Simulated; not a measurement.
Property card for LaRh$_{2}$

LaRh2:
```yaml
crystal:
  lattice:
    - [0.00000, 3.82552, 3.82552]
    - [3.82552, 0.00000, 3.82552]
    - [3.82552, 3.82552, 0.00000]
  atoms:
    - { symbol: La, position: [0.25000, 0.25000, 0.25000] }
    - { symbol: La, position: [0.00000, 0.00000, 0.00000] }
    - { symbol: Rh, position: [0.62500, 0.62500, 0.12500] }
    - { symbol: Rh, position: [0.62500, 0.12500, 0.62500] }
    - { symbol: Rh, position: [0.62500, 0.62500, 0.62500] }
    - { symbol: Rh, position: [0.12500, 0.62500, 0.62500] }
```

Space group Fd-3m (No. 227), cubic Laves (MgCu2 type); conventional cell a = b = c = 7.6510 Å, α = β = γ = 90.00°.

Method: r²SCAN (plane waves, PAW). The cell and atoms are relaxed at this level. Other levels are named where they apply.

**Cell and energy**

```
Item                                                           Value
-----------------------------------------------------  -------------
Volume per atom                                             18.66 Å³
Density                                                  10.22 g/cm³
Formation energy from the elements (no fitted shifts)  -0.73 eV/atom
```

**Electronic structure**

```
Item                                                                         Value
------------------------------------  --------------------------------------------
Electronic character                                             metallic (no gap)
Density of states at the Fermi level  0.46 states/eV per atom (mean over ±0.08 eV)
```

Measured values beside these (the calculation is for a static lattice, so differences also hold thermal and zero-point effects unless the basis says static lattice):

| quantity | measured | r²SCAN | basis and source |
|---|---|---|---|
| ΔH_f (eV/atom) | -0.60 | -0.73 | room temperature; 298 K; as given in Amanda Wang, Ryan Kingsbury, Matthew McDermott et al., Scientific Reports (2021), doi:10.1038/s41598-021-94550-5 |

The workflow started from a Materials Project entry (that database holds measured and hypothetical structures alike); the Crystallography Open Database files this formula in space group No. 227, but the cells were not matched. Whether it is the stable phase at ambient conditions was not checked. The r²SCAN relaxation kept the symmetry of its start; its stability against distortions is not shown here. No spin polarisation was allowed. The references are the lowest solids computed at this level, not always the standard phases. Spin–orbit coupling is left out wherever it is not named.

Potentials: the later of the program's two PAW sets.
